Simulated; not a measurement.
**H2F (doublet): from Hartree-Fock to the top rungs at distance H1–H2 along a hydrogen transfer = 1.001 Å, cc-pVDZ**

Aim: climb from Hartree-Fock through coupled cluster and multireference methods for H2F (doublet) at one geometry and basis, and see what each rung misses.

Program: an electronic-structure code, Gaussian basis. Level of theory: cc-pVDZ, core rule «outside noble gas», up to 1 orbitals frozen. These are calculated values, not measurements.

The runs, in order: UHF; CCSD(T) on ROHF; CCSD(T) on UHF; BCCD(T) on ROHF; CISD; CCSDT(Q) on ROHF; CCSDT(Q) on UHF; CCSDTQ on ROHF; CCSDTQ on UHF; CASSCF and MRCISD+Q, 3 electrons in 3 orbitals; CASSCF and NEVPT2, 3 electrons in 3 orbitals; CASSCF and MRCISD+Q, 9 electrons in 6 orbitals; CASSCF and MRCISD+Q(relaxed), 9 electrons in 6 orbitals; CASSCF and NEVPT2, 9 electrons in 6 orbitals; Full CI.

## 1. What is computed

The geometry derives from fragments relaxed apart (PBE0/def2-TZVP) and kept rigid, so it is no stationary point. A hydrogen atom is moved between rigid fragments.

3 atoms, charge 0, spin multiplicity 2.

Atoms are counted from 1 here; the program's logs count them from 0.

Bond lengths: H2–F3 0.900 Å.

Geometry (Å):

```xyz
3
FH2
H     0.0000    0.0000   -0.9673
H     0.0000    0.0000    0.0337
F     0.0000    0.0000    0.9337
```

In the tables R marks a restricted open-shell determinant and U an unrestricted one; 'pair' is the active space of 3 electrons in 3 orbitals; 'valence' is the active space of 9 electrons in 6 orbitals; energies count from the table's Hartree-Fock row.

## 2. UHF

Input file in.yaml:

```yaml
crystal:
  periodic: [false, false, false]
  atoms:
    - {symbol: H, position_ang: [0.000000, 0.000000, -0.967333]}
    - {symbol: H, position_ang: [0.000000, 0.000000, 0.033667]}
    - {symbol: F, position_ang: [0.000000, 0.000000, 0.933667]}
basis:
  gaussian: {orbitals: cc-pVDZ}
magnetization: {spin_polarized: true, initial_magnetization: 1}
hamiltonian: {xc: hf}
output: {orbitals: {seedname: orbitals}}
```

Started as:

```
dft run in.yaml --threads 1 --pin off --events-out ev --progress --plain --max-ram 5632MiB --backend cpu
```

The log of the run:

```text
Functional definition: HF
  name "HF"
  cite "Fock, Z. Phys. 61, 126 (1930) doi:10.1007/BF01340294"
  parent pbe
  exchange = exact_x
  correlation = 0
213 factors; integrals over basis functions are off by at most 1.5e-3 eV
mean field evaluation 1: about -2732.9965 eV, gradient 1.7e1 eV
mean field evaluation 2: about -2732.9972 eV, gradient 1.7e1 eV
mean field evaluation 4: about -2734.2941 eV, gradient 2.0e0 eV
mean field evaluation 8: about -2734.3367 eV, gradient 1.3e-3 eV
mean field -2734.33665341 eV, -100.4850186129 hartree, gradient 6.0e-6 eV, S^2 0.755455; 0 other end points of the search recorded, 0 dependent functions left out
reference -2734.33665341 eV, -100.4850186129 hartree; 6, 5 occupied and 18, 19 virtual orbitals, 213 factors
Total energy: -2734.33665341 eV, -100.4850186129 hartree
```

It took 0.09 s on 1 thread of AMD EPYC 7R13, shared host.

From the report: ⟨S²⟩ of the determinant 0.755 (pure doublet: 0.75).

## 3. CCSD(T) on ROHF

in.yaml, as its differences from that of step 2:

```diff
@@ -8,4 +8,3 @@
   gaussian: {orbitals: cc-pVDZ}
-magnetization: {spin_polarized: true, initial_magnetization: 1}
-hamiltonian: {xc: hf}
-output: {orbitals: {seedname: orbitals}}
+magnetization: {spin_polarized: false, initial_magnetization: 1}
+correlation: {method: ccsd_t, electrons: outside_noble_gas}
```

The command is unchanged.

The log of the run, shortened:

```text
Functional definition: HF
  name "HF"
  cite "Fock, Z. Phys. 61, 126 (1930) doi:10.1007/BF01340294"
  parent pbe
[...]
213 factors; integrals over basis functions are off by at most 1.5e-3 eV
[...]
mean field -2734.27489999 eV, -100.4827492166 hartree, gradient 1.4e-6 eV, S^2 0.750000; 0 other end points of the search recorded, 0 dependent functions left out
1 core orbitals not correlated: weight in the atoms' cores, before any rotation towards them, 1.000 or more for the frozen orbitals, at most 0.000 for the correlated occupied ones
reference -2734.27489999 eV, -100.4827492166 hartree; 5, 4 occupied and 18, 19 virtual orbitals, 213 factors
second order -5.64428008 eV of doubles, -0.03172078 eV of singles
cycle   1  -5.72663291 eV  change   -5.0e-2 eV  update   3.8e-2
[...]
cycle   9  -5.84908067 eV  change   -2.2e-6 eV  update   4.5e-6
perturbative correction -0.06353088 eV, -0.0023347169 hartree
Total energy: -2740.18751155 eV, -100.7000336836 hartree
```

Wall time 0.46 s (1 thread of AMD EPYC 7R13, shared host).

From the report: correlation -5.9126 eV; T1 0.016; largest double amplitude 0.04.

## 4. CCSD(T) on UHF

in.yaml, as its differences from that of step 3:

```diff
@@ -8,3 +8,3 @@
   gaussian: {orbitals: cc-pVDZ}
-magnetization: {spin_polarized: false, initial_magnetization: 1}
+magnetization: {spin_polarized: true, initial_magnetization: 1}
 correlation: {method: ccsd_t, electrons: outside_noble_gas}
```

Launched as before.

The log of the run, shortened:

```text
Functional definition: HF
  name "HF"
  cite "Fock, Z. Phys. 61, 126 (1930) doi:10.1007/BF01340294"
  parent pbe
[...]
213 factors; integrals over basis functions are off by at most 1.5e-3 eV
[...]
mean field -2734.33665341 eV, -100.4850186129 hartree, gradient 1.2e-6 eV, S^2 0.755455; 0 other end points of the search recorded, 0 dependent functions left out
1 core orbitals not correlated: weight in the atoms' cores, before any rotation towards them, 1.000 or more for the frozen orbitals, at most 0.000 for the correlated occupied ones
reference -2734.33665341 eV, -100.4850186129 hartree; 5, 4 occupied and 18, 19 virtual orbitals, 213 factors
second order -5.61369883 eV of doubles, -0.00000000 eV of singles
cycle   1  -5.67457168 eV  change   -6.1e-2 eV  update   3.5e-2
[...]
cycle   9  -5.78863359 eV  change   -1.3e-6 eV  update   4.8e-6
perturbative correction -0.06265365 eV, -0.0023024792 hartree
Total energy: -2740.18794065 eV, -100.7000494528 hartree
```

Wall time 0.4 s (1 thread of AMD EPYC 7R13, shared host).

From the report: ⟨S²⟩ of the determinant 0.755 (pure doublet: 0.75); correlation -5.8513 eV; T1 0.010; largest double amplitude 0.04.

## 5. BCCD(T) on ROHF

in.yaml, as its differences from that of step 4:

```diff
@@ -8,3 +8,3 @@
   gaussian: {orbitals: cc-pVDZ}
-magnetization: {spin_polarized: true, initial_magnetization: 1}
-correlation: {method: ccsd_t, electrons: outside_noble_gas}
+magnetization: {spin_polarized: false, initial_magnetization: 1}
+correlation: {method: bccd_t, electrons: outside_noble_gas}
```

Launched as before.

The log of the run, shortened:

```text
Functional definition: HF
  name "HF"
  cite "Fock, Z. Phys. 61, 126 (1930) doi:10.1007/BF01340294"
  parent pbe
[...]
213 factors; integrals over basis functions are off by at most 1.5e-3 eV
[...]
mean field -2734.27489999 eV, -100.4827492166 hartree, gradient 1.4e-6 eV, S^2 0.750000; 0 other end points of the search recorded, 0 dependent functions left out
1 core orbitals not correlated: weight in the atoms' cores, before any rotation towards them, 1.000 or more for the frozen orbitals, at most 0.000 for the correlated occupied ones
reference -2734.27489999 eV, -100.4827492166 hartree; 5, 4 occupied and 18, 19 virtual orbitals, 213 factors
second order -5.64428008 eV of doubles, -0.03172078 eV of singles
cycle   1  -5.73611781 eV  change   -5.9e-2 eV  update   3.8e-2
[...]
cycle   9  -5.84437795 eV  change   -1.2e-6 eV  update   3.8e-6
perturbative correction -0.06905633 eV, -0.0025377733 hartree
Total energy: -2740.18833427 eV, -100.7000639180 hartree
```

Wall time 0.52 s (1 thread of AMD EPYC 7R13, shared host).

From the report: correlation -5.9134 eV; largest double amplitude 0.04.

## 6. CISD

in.yaml, as its differences from that of step 5:

```diff
@@ -9,2 +9,2 @@
 magnetization: {spin_polarized: false, initial_magnetization: 1}
-correlation: {method: bccd_t, electrons: outside_noble_gas}
+correlation: {active_space: {ras: {orbitals: [4, 1, 18], electrons: 9, max_holes: 2, max_particles: 2}, fixed_orbitals: true}}
```

Launched as before.

The log of the run:

```text
Functional definition: HF
  name "HF"
  cite "Fock, Z. Phys. 61, 126 (1930) doi:10.1007/BF01340294"
  parent pbe
  exchange = exact_x
  correlation = 0
213 factors; integrals over basis functions are off by at most 1.5e-3 eV
mean field evaluation 1: about -2732.9601 eV, gradient 2.2e1 eV
mean field evaluation 2: about -2732.9607 eV, gradient 2.2e1 eV
mean field evaluation 4: about -2734.2437 eV, gradient 2.0e0 eV
mean field evaluation 8: about -2734.2749 eV, gradient 7.5e-5 eV
mean field -2734.27489999 eV, -100.4827492166 hartree, gradient 1.4e-6 eV, S^2 0.750000; 0 other end points of the search recorded, 0 dependent functions left out
reference -2734.27489999 eV, -100.4827492166 hartree; 6, 5 occupied and 18, 19 virtual orbitals, 213 factors
state -2739.93057142 eV, -100.6905913079 hartree
Total energy: -2739.93057142 eV, -100.6905913079 hartree
```

Wall time 0.48 s (1 thread of AMD EPYC 7R13, shared host).

From the report: 3,800 determinants.

## 7. CCSDT(Q) on ROHF

in.yaml, as its differences from that of step 6:

```diff
@@ -9,2 +9,2 @@
 magnetization: {spin_polarized: false, initial_magnetization: 1}
-correlation: {active_space: {ras: {orbitals: [4, 1, 18], electrons: 9, max_holes: 2, max_particles: 2}, fixed_orbitals: true}}
+correlation: {method: ccsdt_q, electrons: outside_noble_gas}
```

Same command.

The log of the run, shortened:

```text
Functional definition: HF
  name "HF"
  cite "Fock, Z. Phys. 61, 126 (1930) doi:10.1007/BF01340294"
  parent pbe
[...]
354 factors; integrals over basis functions are off by at most 1.3e-7 eV
[...]
mean field -2734.27491566 eV, -100.4827497925 hartree, gradient 1.4e-6 eV, S^2 0.750000; 0 other end points of the search recorded, 0 dependent functions left out
1 core orbitals not correlated: weight in the atoms' cores, before any rotation towards them, 1.000 or more for the frozen orbitals, at most 0.000 for the correlated occupied ones
reference -2734.27491566 eV, -100.4827497925 hartree; 5, 4 occupied and 18, 19 virtual orbitals, 354 factors
second order -5.64430436 eV of doubles, -0.03172100 eV of singles
cycle   1  -5.72664190 eV  change   -5.0e-2 eV  update   4.2e-2
[...]
cycle  14  -5.91685161 eV  change   -1.2e-7 eV  update   9.7e-8
perturbative correction -0.01069462 eV, -0.0003930199 hartree
Total energy: -2740.20246189 eV, -100.7005830987 hartree
```

It took 3.8 s on 1 thread of AMD EPYC 7R13, shared host.

From the report: correlation -5.9275 eV; T1 0.016; largest double amplitude 0.04.

## 8. CCSDT(Q) on UHF

in.yaml, as its differences from that of step 7:

```diff
@@ -8,3 +8,3 @@
   gaussian: {orbitals: cc-pVDZ}
-magnetization: {spin_polarized: false, initial_magnetization: 1}
+magnetization: {spin_polarized: true, initial_magnetization: 1}
 correlation: {method: ccsdt_q, electrons: outside_noble_gas}
```

The command is unchanged.

The log of the run, shortened:

```text
Functional definition: HF
  name "HF"
  cite "Fock, Z. Phys. 61, 126 (1930) doi:10.1007/BF01340294"
  parent pbe
[...]
354 factors; integrals over basis functions are off by at most 1.3e-7 eV
[...]
mean field -2734.33666955 eV, -100.4850192059 hartree, gradient 1.2e-6 eV, S^2 0.755455; 0 other end points of the search recorded, 0 dependent functions left out
1 core orbitals not correlated: weight in the atoms' cores, before any rotation towards them, 1.000 or more for the frozen orbitals, at most 0.000 for the correlated occupied ones
reference -2734.33666955 eV, -100.4850192059 hartree; 5, 4 occupied and 18, 19 virtual orbitals, 354 factors
second order -5.61372248 eV of doubles, -0.00000000 eV of singles
cycle   1  -5.67458002 eV  change   -6.1e-2 eV  update   3.9e-2
[...]
cycle  13  -5.85518503 eV  change   -6.8e-7 eV  update   1.9e-7
perturbative correction -0.01079459 eV, -0.0003966938 hartree
Total energy: -2740.20264916 eV, -100.7005899807 hartree
```

It took 3.2 s on 1 thread of AMD EPYC 7R13, shared host.

From the report: ⟨S²⟩ of the determinant 0.755 (pure doublet: 0.75); correlation -5.8660 eV; T1 0.009; largest double amplitude 0.04.

## 9. CCSDTQ on ROHF

in.yaml, as its differences from that of step 8:

```diff
@@ -8,3 +8,3 @@
   gaussian: {orbitals: cc-pVDZ}
-magnetization: {spin_polarized: true, initial_magnetization: 1}
-correlation: {method: ccsdt_q, electrons: outside_noble_gas}
+magnetization: {spin_polarized: false, initial_magnetization: 1}
+correlation: {method: ccsdtq, electrons: outside_noble_gas}
```

Started as:

```
dft run in.yaml --threads 2 --pin off --events-out ev --progress --plain --max-ram 16896MiB --backend cuda --devices 0, --max-vram 18GiB
```

The log of the run, shortened:

```text
Functional definition: HF
  name "HF"
  cite "Fock, Z. Phys. 61, 126 (1930) doi:10.1007/BF01340294"
  parent pbe
[...]
354 factors; integrals over basis functions are off by at most 1.3e-7 eV
[...]
mean field -2734.27491566 eV, -100.4827497925 hartree, gradient 1.4e-6 eV, S^2 0.750000; 0 other end points of the search recorded, 0 dependent functions left out
1 core orbitals not correlated: weight in the atoms' cores, before any rotation towards them, 1.000 or more for the frozen orbitals, at most 0.000 for the correlated occupied ones
reference -2734.27491566 eV, -100.4827497925 hartree; 5, 4 occupied and 18, 19 virtual orbitals, 354 factors
second order -5.64430436 eV of doubles, -0.03172100 eV of singles
cycle   1  -5.72664299 eV  change   -5.0e-2 eV  update   4.2e-2
[...]
cycle  14  -5.92710691 eV  change    2.2e-7 eV  update   3.7e-7
Total energy: -2740.20202258 eV, -100.7005669540 hartree
```

It took 17 s on 1 × H100 (card shared with other runs) with 2 threads of AMD EPYC 7R13, shared host; peak host memory 0.85 GiB.

From the report: correlation -5.9271 eV; T1 0.016; largest double amplitude 0.04.

## 10. CCSDTQ on UHF

in.yaml, as its differences from that of step 9:

```diff
@@ -8,3 +8,3 @@
   gaussian: {orbitals: cc-pVDZ}
-magnetization: {spin_polarized: false, initial_magnetization: 1}
+magnetization: {spin_polarized: true, initial_magnetization: 1}
 correlation: {method: ccsdtq, electrons: outside_noble_gas}
```

The command is unchanged.

The log of the run, shortened:

```text
Functional definition: HF
  name "HF"
  cite "Fock, Z. Phys. 61, 126 (1930) doi:10.1007/BF01340294"
  parent pbe
[...]
354 factors; integrals over basis functions are off by at most 1.3e-7 eV
[...]
mean field -2734.33666955 eV, -100.4850192059 hartree, gradient 1.2e-6 eV, S^2 0.755455; 0 other end points of the search recorded, 0 dependent functions left out
1 core orbitals not correlated: weight in the atoms' cores, before any rotation towards them, 1.000 or more for the frozen orbitals, at most 0.000 for the correlated occupied ones
reference -2734.33666955 eV, -100.4850192059 hartree; 5, 4 occupied and 18, 19 virtual orbitals, 354 factors
second order -5.61372248 eV of doubles, -0.00000000 eV of singles
cycle   1  -5.67458109 eV  change   -6.1e-2 eV  update   3.9e-2
[...]
cycle  13  -5.86539180 eV  change   -3.9e-7 eV  update   6.7e-7
Total energy: -2740.20206134 eV, -100.7005683788 hartree
```

Wall time 15 s (1 × H100 (card shared with other runs) with 2 threads of AMD EPYC 7R13, shared host); peak host memory 0.86 GiB.

From the report: ⟨S²⟩ of the determinant 0.755 (pure doublet: 0.75); correlation -5.8654 eV; T1 0.009; largest double amplitude 0.04.

## 11. CASSCF and MRCISD+Q, 3 electrons in 3 orbitals

in.yaml, as its differences from that of step 10:

```diff
@@ -8,3 +8,3 @@
   gaussian: {orbitals: cc-pVDZ}
-magnetization: {spin_polarized: true, initial_magnetization: 1}
-correlation: {method: ccsdtq, electrons: outside_noble_gas}
+magnetization: {spin_polarized: false, initial_magnetization: 1}
+correlation: {method: fic_mrcisd_q, electrons: outside_noble_gas, active_space: {window: {electrons: 3, orbitals: 3}}}
```

Started as:

```
dft run in.yaml --threads 1 --pin off --events-out ev --progress --plain --max-ram 5632MiB --backend cpu
```

The log of the run, shortened:

```text
Functional definition: HF
  name "HF"
  cite "Fock, Z. Phys. 61, 126 (1930) doi:10.1007/BF01340294"
  parent pbe
[...]
213 factors; integrals over basis functions are off by at most 1.5e-3 eV
[...]
mean field -2734.27489999 eV, -100.4827492166 hartree, gradient 1.4e-6 eV, S^2 0.750000; 0 other end points of the search recorded, 0 dependent functions left out
reference -2734.27489999 eV, -100.4827492166 hartree; 6, 5 occupied and 18, 19 virtual orbitals, 213 factors
state -2734.88913880 eV, -100.5053220765 hartree
contracted CI cycle   1: correlation 0.00000000 eV, 0.0000000000 hartree, residual 2.89e1 eV
contracted CI cycle   2: correlation -4.94678057 eV, -0.1817908329 hartree, residual 4.28e0 eV
contracted CI cycle   3: correlation -5.08014092 eV, -0.1866917352 hartree, residual 9.06e-1 eV
contracted CI cycle   4: correlation -5.08703287 eV, -0.1869450098 hartree, residual 1.96e-1 eV
contracted CI cycle   5: correlation -5.08737928 eV, -0.1869577402 hartree, residual 6.05e-2 eV
contracted CI cycle   6: correlation -5.08741539 eV, -0.1869590673 hartree, residual 1.98e-2 eV
contracted CI cycle   7: correlation -5.08741885 eV, -0.1869591942 hartree, residual 5.63e-3 eV
contracted CI cycle   8: correlation -5.08741913 eV, -0.1869592047 hartree, residual 1.58e-3 eV
contracted CI cycle   9: correlation -5.08741915 eV, -0.1869592056 hartree, residual 4.97e-4 eV
state -2734.88913880 eV, -100.5053220765 hartree; corrected -2740.16272095 eV, -100.6991226460 hartree
Total energy: -2740.16272095 eV, -100.6991226460 hartree
```

It took 0.31 s on 1 thread of AMD EPYC 7R13, shared host.

From the report: 9 determinants; active occupations 1.98, 1.00, 0.02.

## 12. CASSCF and NEVPT2, 3 electrons in 3 orbitals

in.yaml, as its differences from that of step 11:

```diff
@@ -9,2 +9,2 @@
 magnetization: {spin_polarized: false, initial_magnetization: 1}
-correlation: {method: fic_mrcisd_q, electrons: outside_noble_gas, active_space: {window: {electrons: 3, orbitals: 3}}}
+correlation: {method: sc_nevpt2, electrons: outside_noble_gas, active_space: {window: {electrons: 3, orbitals: 3}}}
```

Same command.

The log of the run:

```text
Functional definition: HF
  name "HF"
  cite "Fock, Z. Phys. 61, 126 (1930) doi:10.1007/BF01340294"
  parent pbe
  exchange = exact_x
  correlation = 0
213 factors; integrals over basis functions are off by at most 1.5e-3 eV
mean field evaluation 1: about -2732.9601 eV, gradient 2.2e1 eV
mean field evaluation 2: about -2732.9607 eV, gradient 2.2e1 eV
mean field evaluation 4: about -2734.2437 eV, gradient 2.0e0 eV
mean field evaluation 8: about -2734.2749 eV, gradient 7.5e-5 eV
mean field -2734.27489999 eV, -100.4827492166 hartree, gradient 1.4e-6 eV, S^2 0.750000; 0 other end points of the search recorded, 0 dependent functions left out
reference -2734.27489999 eV, -100.4827492166 hartree; 6, 5 occupied and 18, 19 virtual orbitals, 213 factors
state -2734.88913880 eV, -100.5053220765 hartree
state -2734.88913880 eV, -100.5053220765 hartree; corrected -2739.98027114 eV, -100.6924177391 hartree
Total energy: -2739.98027114 eV, -100.6924177391 hartree
```

Wall time 0.22 s (1 thread of AMD EPYC 7R13, shared host).

From the report: 9 determinants; active occupations 1.98, 1.00, 0.02.

## 13. CASSCF and MRCISD+Q, 9 electrons in 6 orbitals

in.yaml, as its differences from that of step 12:

```diff
@@ -9,2 +9,2 @@
 magnetization: {spin_polarized: false, initial_magnetization: 1}
-correlation: {method: sc_nevpt2, electrons: outside_noble_gas, active_space: {window: {electrons: 3, orbitals: 3}}}
+correlation: {method: fic_mrcisd_q, electrons: outside_noble_gas, active_space: {window: {electrons: 9, orbitals: 6}, shells: [{species: F, l: s, shell: 2}, {species: F, l: p, shell: 2}, {species: H, l: s, shell: 1}]}}
```

Same command.

The log of the run, shortened:

```text
Functional definition: HF
  name "HF"
  cite "Fock, Z. Phys. 61, 126 (1930) doi:10.1007/BF01340294"
  parent pbe
[...]
354 factors; integrals over basis functions are off by at most 1.3e-7 eV
[...]
mean field -2734.27491566 eV, -100.4827497925 hartree, gradient 1.4e-6 eV, S^2 0.750000; 0 other end points of the search recorded, 0 dependent functions left out
reference -2734.27491566 eV, -100.4827497925 hartree; 6, 5 occupied and 18, 19 virtual orbitals, 354 factors
state -2734.92671700 eV, -100.5067030498 hartree
contracted CI cycle   1: correlation 0.00000000 eV, 0.0000000000 hartree, residual 2.89e1 eV
contracted CI cycle   2: correlation -4.88020654 eV, -0.1793442824 hartree, residual 4.82e0 eV
contracted CI cycle   3: correlation -5.04798688 eV, -0.1855100963 hartree, residual 1.03e0 eV
contracted CI cycle   4: correlation -5.05716898 eV, -0.1858475322 hartree, residual 2.50e-1 eV
contracted CI cycle   5: correlation -5.05764711 eV, -0.1858651030 hartree, residual 5.40e-2 eV
contracted CI cycle   6: correlation -5.05766904 eV, -0.1858659092 hartree, residual 1.19e-2 eV
contracted CI cycle   7: correlation -5.05767008 eV, -0.1858659472 hartree, residual 2.17e-3 eV
contracted CI cycle   8: correlation -5.05767011 eV, -0.1858659484 hartree, residual 3.92e-4 eV
state -2734.92671700 eV, -100.5067030498 hartree; corrected -2740.16730519 eV, -100.6992911136 hartree
Total energy: -2740.16730519 eV, -100.6992911136 hartree
Checks for a lower state left out: starts, orbital_swaps
```

It took 0.43 s on 1 thread of AMD EPYC 7R13, shared host.

From the report: 32 determinants; active occupations 2.00, 2.00, 2.00, 1.98, 1.00, 0.02.

[end of part 1 of 2]
